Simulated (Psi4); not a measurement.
# NH3 (ammonia): a chain of runs

We compute a geometry optimisation (SVWN-RPA/6-31+G*), then the harmonic vibrations of NH3 (ammonia). The job is set up through an ASE script.

The calculation is run with Psi4 1.11.

**Experimental background.**

NIST CCCBDB quotes, for the gas: dipole moment 1.47 D.

The results are compared with them further down.

**1. The molecule**

NH3: 4 atoms, total charge 0, spin state singlet. SMILES: `N`. Geometry: relaxed at PBE0-D4/def2-TZVP. The run starts from this shape.

Bond lengths: N1–H2 1.013 Å, N1–H3 1.013 Å, N1–H4 1.013 Å. Angles: H2–N1–H3 107.1°, H2–N1–H4 107.1°, H3–N1–H4 107.1°.

**2. A structure relaxation at SVWN-RPA/6-31+G(d) (density fitting, Cartesian functions) (run 1)**

Contents of h3n_ase.py:

```python
import numpy as np
from ase.calculators.psi4 import Psi4
from ase import Atoms
from ase.optimize import BFGS

mol = Atoms(['N', 'H', 'H', 'H'], positions=[
    [-0.069910, 0.249470, 0.110930],
    [0.490470, -0.301820, 0.749180],
    [-0.887480, -0.301940, -0.118910],
    [0.466920, 0.354280, -0.741200],
])
calc = Psi4(atoms=mol, method='svwn', basis='6-31+G*', memory='1600MB', num_threads=1, charge=0, multiplicity=1, label='calc', reference='rks')
mol.calc = calc

opt = BFGS(mol)
done = opt.run(fmax=0.02, steps=40)
print('converged:', done)
for s, p in zip(mol.symbols, mol.positions):
    print(f'{s:2s} {p[0]:12.6f} {p[1]:12.6f} {p[2]:12.6f}')
```

The run is started by

```console
$ python h3n_ase.py
```

calc.dat:

```text
[...]
  Running in c1 symmetry.
[...]
  Nuclear repulsion =   11.807694990511116
[...]
  Multiplicity = 1
[...]
  Nalpha       = 5
  Nbeta        = 5
[...]
    Number of basis functions: 25
[...]
   @DF-RKS iter   1:   -55.93943948568658    1.13952e-03   3.48146e-02 ADIIS/DIIS
[...]
   @DF-RKS iter   9:   -56.26396921214180   -2.49401e-12   3.66121e-09 DIIS
[...]
    Orbital Energies [Eh]
    ---------------------
    Doubly Occupied:
       1A    -13.878985     2A     -0.789413     3A     -0.436909
       4A     -0.436907     5A     -0.236912
[...]
  @DF-RKS Final Energy:   -56.26396921214180
   => Energetics <=
    Nuclear Repulsion Energy =             11.8076949905111164
    One-Electron Energy =                 -99.2768986636179420
    Two-Electron Energy =                  38.8860301968729516
    DFT Exchange-Correlation Energy =      -7.6807957359079255
    Empirical Dispersion Energy =           0.0000000000000000
    VV10 Nonlocal Energy =                  0.0000000000000000
    Total Energy =                        -56.2639692121417951
[...]
 Multipole Moments:
 ------------------------------------------------------------------------------------
     Multipole            Electronic (a.u.)      Nuclear  (a.u.)        Total (a.u.)
 ------------------------------------------------------------------------------------
 L = 1.  Multiply by 2.5417464519 to convert [e a0] to [Debye]
 Dipole X            :         -0.0271062            0.2060723            0.1789660
 Dipole Y            :          0.0967405           -0.7354203           -0.6386797
 Dipole Z            :          0.0430128           -0.3269994           -0.2839866
 Magnitude           :                                                    0.7215185
[...]
  -Total Gradient:
     Atom            X                  Y                   Z
    ------   -----------------  -----------------  -----------------
       1       -0.000004344835     0.000021511739     0.000007057277
       2        0.000029625442    -0.000020740194     0.000043650305
       3       -0.000050984498    -0.000019956947    -0.000008002427
       4        0.000027369739     0.000018003410    -0.000043574463
[...]
```

The script printed:

```text
Step     Time          Energy          fmax
BFGS:    0 hh:mm:ss    -1531.007374        0.577575
BFGS:    1 hh:mm:ss    -1531.016967        0.170247
BFGS:    2 hh:mm:ss    -1531.018346        0.170889
BFGS:    3 hh:mm:ss    -1531.019543        0.171586
BFGS:    4 hh:mm:ss    -1531.020339        0.098194
BFGS:    5 hh:mm:ss    -1531.020559        0.025922
BFGS:    6 hh:mm:ss    -1531.020585        0.002915
converged: True
N     -0.066804     0.238407     0.106005
H      0.498736    -0.302492     0.766484
H     -0.906656    -0.302617    -0.118897
H      0.474727     0.366688    -0.753602
```

Wall time 7.2 s (1 thread of Intel Xeon Platinum 8375C at 2.90GHz (Ice Lake), shared host); peak memory 0.29 GiB.

The path in brief:

| step | energy from the first frame kept (eV) | largest force (eV/Å) |
| --- | --- | --- |
| 0 | 0.0000 | 0.5776 |
| 1 | -0.0096 | 0.1702 |
| 2 | -0.0110 | 0.1709 |
| 3 | -0.0122 | 0.1716 |
| 4 | -0.0130 | 0.0982 |
| 5 | -0.0132 | 0.0259 |
| 6 | -0.0132 | 0.0029 |

After the run. Bond lengths: N1–H2 1.024 Å, N1–H3 1.024 Å, N1–H4 1.024 Å. Angles: H2–N1–H3 108.4°, H2–N1–H4 108.4°, H3–N1–H4 108.4°.

**3. The harmonic vibrations at SVWN-RPA/6-31+G(d) (density fitting, Cartesian functions) (run 2)**

Contents of h3n_ase.py:

```python
import numpy as np
from ase.calculators.psi4 import Psi4
from ase import Atoms
from ase.vibrations import Vibrations

mol = Atoms(['N', 'H', 'H', 'H'], positions=[
    [-0.069175, 0.246851, 0.109765],
    [0.496366, -0.294048, 0.770244],
    [-0.909027, -0.294173, -0.115138],
    [0.472356, 0.375132, -0.749842],
])
calc = Psi4(atoms=mol, method='svwn', basis='6-31+G*', memory='1600MB', num_threads=1, charge=0, multiplicity=1, label='psi4-calc')
mol.calc = calc

vib = Vibrations(mol, delta=0.005)
vib.run()
vib.summary()
```

The run is started by

```console
$ python h3n_ase.py
```

psi4-calc.dat:

```text
[...]
  Running in c1 symmetry.
[...]
  Nuclear repulsion =   11.823810205695297
[...]
  Multiplicity = 1
[...]
  Nalpha       = 5
  Nbeta        = 5
[...]
    Number of basis functions: 25
[...]
   @DF-RKS iter   1:   -55.93914895227139    2.56119e-03   3.48372e-02 DIIS/ADIIS
[...]
   @DF-RKS iter  10:   -56.26395655117209   -5.68434e-14   8.72126e-10 DIIS
[...]
    Orbital Energies [Eh]
    ---------------------
    Doubly Occupied:
       1A    -13.878591     2A     -0.789918     3A     -0.437701
       4A     -0.436841     5A     -0.236923
[...]
  @DF-RKS Final Energy:   -56.26395655117209
   => Energetics <=
    Nuclear Repulsion Energy =             11.8238102056952972
    One-Electron Energy =                 -99.3062107900867090
    Two-Electron Energy =                  38.9009860569897867
    DFT Exchange-Correlation Energy =      -7.6825420237704689
    Empirical Dispersion Energy =           0.0000000000000000
    VV10 Nonlocal Energy =                  0.0000000000000000
    Total Energy =                        -56.2639565511720932
[...]
 Multipole Moments:
 ------------------------------------------------------------------------------------
     Multipole            Electronic (a.u.)      Nuclear  (a.u.)        Total (a.u.)
 ------------------------------------------------------------------------------------
 L = 1.  Multiply by 2.5417464519 to convert [e a0] to [Debye]
 Dipole X            :         -0.0263732            0.2060723            0.1796991
 Dipole Y            :          0.0967621           -0.7354211           -0.6386590
 Dipole Z            :          0.0400301           -0.3231446           -0.2831144
 Magnitude           :                                                    0.7213397
[...]
  -Total Gradient:
     Atom            X                  Y                   Z
    ------   -----------------  -----------------  -----------------
       1        0.001531540347     0.000645779200    -0.002993950306
       2        0.000198205518    -0.000046038690    -0.000136478555
       3       -0.000133510036    -0.000079553179     0.000068579164
       4       -0.001594849333    -0.000517250978     0.003061633551
[...]
```

The script printed:

```text
---------------------
  #    meV     cm^-1
---------------------
  0    1.0i      7.9i
  1    0.7       5.9
  2    0.8       6.8
  3    2.4      19.0
  4    3.0      24.1
  5    3.3      26.6
  6  120.3     970.2
  7  203.6    1642.2
  8  203.6    1642.2
  9  423.0    3411.6
 10  442.1    3565.8
 11  442.1    3565.9
---------------------
Zero-point energy: 0.922 eV
```

Wall time 23 s (1 thread of Intel Xeon Platinum 8375C at 2.90GHz (Ice Lake), shared host); peak memory 0.5 GiB.

**4. What came out**

| quantity | value |
| --- | --- |
| run 1, SVWN-RPA/6-31+G*: total energy at the end | -56.26397 Eh |
| run 1, SVWN-RPA/6-31+G*: dipole moment | 1.83 D |
| run 1, SVWN-RPA/6-31+G*: HOMO energy | -6.45 eV |
| run 1, SVWN-RPA/6-31+G*: LUMO energy | -0.39 eV |
| run 1, SVWN-RPA/6-31+G*: HOMO–LUMO gap | 6.06 eV |

In words: The optimisation (run 1, SVWN-RPA/6-31+G*) took 6 steps and changed the energy by -0.013 eV. Experiment gives 1.47 D for the dipole moment (NIST CCCBDB), so the computed value is 0.36 D (25 %) too high.
